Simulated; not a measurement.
# H₃O₂ (doublet): one geometry, many settings at distance O1–H3 along a hydrogen transfer = 0.997 Å

What do other methods and options give for H₃O₂ (doublet) at this geometry, and how long do they take?

Method: the settings change from run to run; program: unnamed code, Gaussian basis.

17 further runs of the same task are left out: 2 for a mislabelled method, 13 that didn't finish, 2 set aside as unsound or not needed.

**1. The system**

The geometry derives from fragments relaxed apart (PBE0/def2-TZVP) and kept rigid, so it is no stationary point. A hydrogen atom is moved between rigid fragments.

5 atoms, charge 0, spin multiplicity 2.

Atoms are counted from 1 here; the program's logs count them from 0.

Bond lengths: O1–H2 0.960 Å, O1–H3 0.997 Å, H3–O4 1.215 Å, O4–H5 0.973 Å. Angles: H2–O1–H3 105.1°, O1–H3–O4 180.0°, H3–O4–H5 105.0°.

**2. CASSCF(7,6)/6-31G***

Input file in.yaml:

```yaml
crystal:
  periodic: [false, false, false]
  atoms:
    - {symbol: O, position_ang: [-1.102936, 0.000385, 0.000000]}
    - {symbol: H, position_ang: [-1.352246, 0.926961, 0.000000]}
    - {symbol: H, position_ang: [-0.105936, 0.000385, 0.000000]}
    - {symbol: O, position_ang: [1.109064, 0.000385, 0.000000]}
    - {symbol: H, position_ang: [1.360922, -0.939565, 0.000000]}
basis:
  gaussian: {orbitals: "6-31G*"}
magnetization: {spin_polarized: false, initial_magnetization: 1}
correlation: {active_space: {window: {electrons: 7, orbitals: 6}}}
output: {forces: true}
```

The run is started by

```bash
> dft run in.yaml --threads 1 --pin off --events-out ev --progress --plain --max-ram 2393MiB
```

Standard output:

```text
Functional definition: HF
  name "HF"
  cite "Fock, Z. Phys. 61, 126 (1930) doi:10.1007/BF01340294"
  parent pbe
  exchange = exact_x
  correlation = 0
346 factors; integrals over basis functions are off by at most 6.8e-4 eV
mean field evaluation 1: about -4116.2877 eV, gradient 2.7e1 eV
mean field evaluation 2: about -4116.2906 eV, gradient 2.7e1 eV
mean field evaluation 4: about -4118.0246 eV, gradient 3.4e0 eV
mean field evaluation 8: about -4118.1624 eV, gradient 2.9e-1 eV
mean field evaluation 16: about -4116.4120 eV, gradient 5.0e0 eV
mean field evaluation 32: about -4112.1563 eV, gradient 4.5e1 eV
mean field evaluation 64: about -4118.1592 eV, gradient 8.4e-2 eV
mean field -4118.16801851 eV, -151.3398832856 hartree, gradient 1.2e-6 eV, S^2 0.750000; 6 other end points of the search recorded, 0 dependent functions left out
reference -4118.16801851 eV, -151.3398832856 hartree; 10, 9 occupied and 26, 27 virtual orbitals, 346 factors
state -4119.71572600 eV, -151.3967604870 hartree
the calculation of the forces begins
Total energy: -4119.71572600 eV, -151.3967604870 hartree
Atom 0 at    -1.102936     0.000385     0.000000 Å, force    -2.008923    -1.281131     0.000000 eV/Å
Atom 1 at    -1.352246     0.926961     0.000000 Å, force     0.194189     0.735174    -0.000000 eV/Å
Atom 2 at    -0.105936     0.000385     0.000000 Å, force    -2.227425     0.555896     0.000000 eV/Å
Atom 3 at     1.109064     0.000385     0.000000 Å, force     4.404798    -0.692212    -0.000000 eV/Å
Atom 4 at     1.360922    -0.939565     0.000000 Å, force    -0.362639     0.682274    -0.000000 eV/Å
Dipole moment:     0.340955    -0.042648    -0.000000 e Å
```

Wall time 4.5 s (1 thread of Arm Neoverse V1, shared host).

From the report: 300 determinants; active occupations 2.00, 1.98, 1.98, 1.00, 0.02, 0.02.

**3. HF/cc-pVDZ**

in.yaml, as its differences from that of step 2:

```diff
@@ -9,5 +9,5 @@
 basis:
-  gaussian: {orbitals: "6-31G*"}
-magnetization: {spin_polarized: false, initial_magnetization: 1}
-correlation: {active_space: {window: {electrons: 7, orbitals: 6}}}
-output: {forces: true}
+  gaussian: {orbitals: cc-pVDZ}
+magnetization: {spin_polarized: true, initial_magnetization: 1}
+hamiltonian: {xc: hf}
+output: {forces: true, orbitals: {seedname: orbitals}}
```

Same command.

Standard output (excerpt; [...] marks lines left out):

```text
Functional definition: HF
  name "HF"
  cite "Fock, Z. Phys. 61, 126 (1930) doi:10.1007/BF01340294"
  parent pbe
[...]
388 factors; integrals over basis functions are off by at most 1.4e-3 eV
[...]
mean field -4119.17689112 eV, -151.3769586703 hartree, gradient 1.2e-5 eV, S^2 0.767010; 1 other end points of the search recorded, 0 dependent functions left out
[...]
reference -4119.17689112 eV, -151.3769586703 hartree; 10, 9 occupied and 33, 34 virtual orbitals, 388 factors
Total energy: -4119.17689112 eV, -151.3769586703 hartree
Atom 0 at    -1.102936     0.000385     0.000000 Å, force    -0.985099     0.123024    -0.000000 eV/Å
Atom 1 at    -1.352246     0.926961     0.000000 Å, force     0.433807    -0.619811    -0.000000 eV/Å
Atom 2 at    -0.105936     0.000385     0.000000 Å, force    -3.490596     0.594942    -0.000000 eV/Å
Atom 3 at     1.109064     0.000385     0.000000 Å, force     4.369467    -0.810055     0.000000 eV/Å
Atom 4 at     1.360922    -0.939565     0.000000 Å, force    -0.327578     0.711900     0.000000 eV/Å
Dipole moment:     0.390688    -0.026050     0.000000 e Å
```

Run time: 0.45 s. Hardware: 1 thread of Arm Neoverse V1, shared host.

From the report: ⟨S²⟩ of the determinant 0.767 (pure doublet: 0.75).

**4. MRCISD+Q(relaxed)(3,2)/6-31G**

in.yaml, as its differences from that of step 3:

```diff
@@ -9,5 +9,6 @@
 basis:
-  gaussian: {orbitals: cc-pVDZ}
-magnetization: {spin_polarized: true, initial_magnetization: 1}
-hamiltonian: {xc: hf}
-output: {forces: true, orbitals: {seedname: orbitals}}
+  gaussian: {orbitals: 6-31G}
+magnetization: {spin_polarized: false, initial_magnetization: 1}
+hamiltonian: {pseudopotentials: {relativity: none}}
+correlation: {method: fic_mrcisd_q_relaxed, electrons: outside_noble_gas, active_space: {window: {electrons: 3, orbitals: 2}}}
+scf: {lower_state_search: off}
```

Same command.

Standard output (excerpt; [...] marks lines left out):

```text
Functional definition: HF
  name "HF"
  cite "Fock, Z. Phys. 61, 126 (1930) doi:10.1007/BF01340294"
  parent pbe
[...]
246 factors; integrals over basis functions are off by at most 3.1e-4 eV
[...]
mean field -4117.08888603 eV, -151.3002258984 hartree, gradient 2.3e-6 eV, S^2 0.750000; 0 other end points of the search recorded, 0 dependent functions left out
reference -4117.08888603 eV, -151.3002258984 hartree; 10, 9 occupied and 14, 15 virtual orbitals, 246 factors
state -4117.08888603 eV, -151.3002258984 hartree
contracted CI cycle   1: correlation 0.00000000 eV, 0.0000000000 hartree, residual 2.46e1 eV
contracted CI cycle   2: correlation -5.97029052 eV, -0.2194041298 hartree, residual 3.89e0 eV
contracted CI cycle   3: correlation -6.20505741 eV, -0.2280316540 hartree, residual 1.46e0 eV
contracted CI cycle   4: correlation -6.23710681 eV, -0.2292094477 hartree, residual 4.50e-1 eV
contracted CI cycle   5: correlation -6.24287328 eV, -0.2294213613 hartree, residual 2.61e-1 eV
contracted CI cycle   6: correlation -6.24416703 eV, -0.2294689059 hartree, residual 1.08e-1 eV
contracted CI cycle   7: correlation -6.24437441 eV, -0.2294765268 hartree, residual 3.88e-2 eV
contracted CI cycle   8: correlation -6.24440033 eV, -0.2294774796 hartree, residual 1.37e-2 eV
contracted CI cycle   9: correlation -6.24440438 eV, -0.2294776284 hartree, residual 5.79e-3 eV
contracted CI cycle  10: correlation -6.24440490 eV, -0.2294776475 hartree, residual 1.80e-3 eV
state -4117.08888603 eV, -151.3002258984 hartree; corrected -4123.83653157 eV, -151.5481972985 hartree
WARN: 1 active orbitals are nearly empty or full. The corrections depend on them more than the energy does, and are more stable in an active space without them
Total energy: -4123.83653157 eV, -151.5481972985 hartree
Checks for a lower state left out: stability, starts, cluster_reference, orbital_swaps, neighbouring_geometries, increment
```

Wall time 0.36 s (1 thread of Arm Neoverse V1, shared host).

From the report: 1 determinant; active occupations 2.00, 1.00. The report marks this result as in doubt.

**5. CASSCF(3,5)/cc-pVDZ**

in.yaml, as its differences from that of step 4:

```diff
@@ -9,6 +9,4 @@
 basis:
-  gaussian: {orbitals: 6-31G}
+  gaussian: {orbitals: cc-pVDZ}
 magnetization: {spin_polarized: false, initial_magnetization: 1}
-hamiltonian: {pseudopotentials: {relativity: none}}
-correlation: {method: fic_mrcisd_q_relaxed, electrons: outside_noble_gas, active_space: {window: {electrons: 3, orbitals: 2}}}
-scf: {lower_state_search: off}
+correlation: {active_space: {window: {electrons: 3, orbitals: 5}}}
```

Launched as before.

Standard output (excerpt; [...] marks lines left out):

```text
Functional definition: HF
  name "HF"
  cite "Fock, Z. Phys. 61, 126 (1930) doi:10.1007/BF01340294"
  parent pbe
[...]
388 factors; integrals over basis functions are off by at most 1.4e-3 eV
[...]
mean field -4118.97099699 eV, -151.3693922006 hartree, gradient 2.4e-6 eV, S^2 0.750000; 7 other end points of the search recorded, 0 dependent functions left out
reference -4118.97099699 eV, -151.3693922006 hartree; 10, 9 occupied and 33, 34 virtual orbitals, 388 factors
state -4119.89254636 eV, -151.4032585151 hartree
[...]
Total energy: -4119.89254636 eV, -151.4032585151 hartree
```

It took 2.8 s on 1 thread of Arm Neoverse V1, shared host.

From the report: 50 determinants; active occupations 1.97, 1.00, 0.02, 0.00, 0.00.

**6. BCCD(T) on UHF/6-31G**

in.yaml, as its differences from that of step 5:

```diff
@@ -9,4 +9,5 @@
 basis:
-  gaussian: {orbitals: cc-pVDZ}
-magnetization: {spin_polarized: false, initial_magnetization: 1}
-correlation: {active_space: {window: {electrons: 3, orbitals: 5}}}
+  gaussian: {orbitals: 6-31G}
+magnetization: {spin_polarized: true, initial_magnetization: 1}
+correlation: {method: bccd_t, electrons: valence, diis_vectors: 1}
+accuracy: high
```

The command is unchanged.

Standard output (excerpt; [...] marks lines left out):

```text
Functional definition: HF
  name "HF"
  cite "Fock, Z. Phys. 61, 126 (1930) doi:10.1007/BF01340294"
  parent pbe
[...]
459 factors; integrals over basis functions are off by at most 3.3e-9 eV
[...]
mean field -4117.23611976 eV, -151.3056366383 hartree, gradient 3.0e-8 eV, S^2 0.766344; 9 other end points of the search recorded, 0 dependent functions left out
determinant -4117.23611976 eV, -151.3056366383 hartree, with singles and doubles -4123.86091709 eV, -151.5490934497 hartree
determinant -4117.08294274 eV, -151.3000074866 hartree, with singles and doubles -4123.45452269 eV, -151.5341587311 hartree
determinant -4115.54909662 eV, -151.2436396814 hartree, with singles and doubles -4121.65455524 eV, -151.4680111472 hartree
determinant -4114.19922104 eV, -151.1940326690 hartree, with singles and doubles -4121.58799981 eV, -151.4655652802 hartree
determinant -4117.23611976 eV, -151.3056366383 hartree, with singles and doubles -4123.86267852 eV, -151.5491581811 hartree
determinant -4117.08294274 eV, -151.3000074866 hartree, with singles and doubles -4123.46782648 eV, -151.5346476362 hartree
2 core orbitals not correlated: weight in the atoms' cores, before any rotation towards them, 1.000 or more for the frozen orbitals, at most 0.000 for the correlated occupied ones
reference -4117.23611976 eV, -151.3056366383 hartree; 8, 7 occupied and 14, 15 virtual orbitals, 459 factors
second order -6.16892622 eV of doubles, -0.00000000 eV of singles
cycle   1  -6.60354816 eV  change    2.3e-2 eV  update   1.1e-2
[...]
cycle  43  -6.60545282 eV  change  -8.2e-11 eV  update  8.7e-10
perturbative correction -0.09064410 eV, -0.0033311092 hartree
Total energy: -4123.93221668 eV, -151.5517136612 hartree
```

It took 2.7 s on 1 thread of Arm Neoverse V1, shared host.

From the report: ⟨S²⟩ of the determinant 0.766 (pure doublet: 0.75); correlation -6.6961 eV; largest double amplitude 0.03.

**7. BCCD/cc-pVDZ**

in.yaml, as its differences from that of step 6:

```diff
@@ -9,5 +9,7 @@
 basis:
-  gaussian: {orbitals: 6-31G}
-magnetization: {spin_polarized: true, initial_magnetization: 1}
-correlation: {method: bccd_t, electrons: valence, diis_vectors: 1}
-accuracy: high
+  gaussian: {orbitals: cc-pVDZ}
+magnetization: {spin_polarized: false, initial_magnetization: 1}
+hamiltonian: {xc: {name: r2SCAN}}
+correlation: {method: bccd, electrons: all, diis_vectors: 2}
+scf: {omitted_lower_state_checks: [cluster_reference]}
+output: {forces: true}
```

The command is unchanged.

Standard output (excerpt; [...] marks lines left out):

```text
Functional definition: r2SCAN
  name "r2SCAN"
  cite "Furness, Kaplan, Ning, Perdew & Sun, J. Phys. Chem. Lett. 11, 8208 (2020) doi:10.1021/acs.jpclett.0c02405"
  cite "Furness, Kaplan, Ning, Perdew & Sun, J. Phys. Chem. Lett. 11, 9248 (2020) doi:10.1021/acs.jpclett.0c03077"
  parent r2scan
[...]
388 factors; integrals over basis functions are off by at most 1.4e-3 eV
[...]
mean field -4138.02969382 eV, -152.0697863906 hartree, gradient 2.6e-6 eV, S^2 0.750000; 8 other end points of the search recorded, 0 dependent functions left out
reference -4118.34260348 eV, -151.3462991649 hartree; 10, 9 occupied and 33, 34 virtual orbitals, 388 factors
second order -10.97668608 eV of doubles, -0.49402968 eV of singles
cycle   1  -11.26966529 eV  change    2.1e-1 eV  update   7.2e-2
[...]
cycle  26  -11.59168228 eV  change    1.9e-8 eV  update   5.1e-8
[...]
Total energy: -4129.93428576 eV, -151.7722856317 hartree
Atom 0 at    -1.102936     0.000385     0.000000 Å, force    -2.194314    -0.942512    -0.000000 eV/Å
Atom 1 at    -1.352246     0.926961     0.000000 Å, force     0.296101     0.435120    -0.000000 eV/Å
Atom 2 at    -0.105936     0.000385     0.000000 Å, force    -0.827866     0.392604    -0.000000 eV/Å
Atom 3 at     1.109064     0.000385     0.000000 Å, force     2.943383     0.346033     0.000000 eV/Å
Atom 4 at     1.360922    -0.939565     0.000000 Å, force    -0.217304    -0.231246     0.000000 eV/Å
Dipole moment:     0.253603    -0.013953    -0.000000 e Å
Checks for a lower state left out: cluster_reference
```

It took 24 s on 1 thread of Arm Neoverse V1, shared host.

From the report: correlation -11.5917 eV; largest double amplitude 0.04.

**8. The runs in one table**

Where basis and cores are those of an earlier UCCSDT(Q)/cc-pVDZ run (-4130.0699 eV), and the state is the same kind, the miss against it is given. † marks a result that the program doubts.

```csv
level,correlated,functions,energy (eV),from UCCSDT(Q) (meV),time
"CASSCF(7,6)/6-31G*",,36,-4119.7157,,4.5 s
HF/cc-pVDZ,,43,-4119.1769,10893.0,0.45 s
"MRCISD+Q(relaxed)(3,2)/6-31G †",outside noble gas,24,-4123.8365,,0.36 s
"CASSCF(3,5)/cc-pVDZ",,43,-4119.8925,10177.3,2.8 s
BCCD(T) on UHF/6-31G,valence,24,-4123.9322,,2.7 s
BCCD/cc-pVDZ (on r2SCAN orbitals),all,43,-4129.9343,,24 s
```

**9. Outcome**

| quantity | value |
| --- | --- |
| runs | 6 |
| quickest | MRCISD+Q(relaxed)(3,2)/6-31G †, 0.36 s |
| slowest | BCCD/cc-pVDZ (on r2SCAN orbitals), 24 s |

**Reading.** Total energies in different bases, with other cores or another treatment of relativity can't be set against each other. BCCD/cc-pVDZ (on r2SCAN orbitals) took 67 times as long as MRCISD+Q(relaxed)(3,2)/6-31G †; the jobs differ in more than the method. Hartree-Fock, CASSCF and CASCI lack dynamic correlation by design.
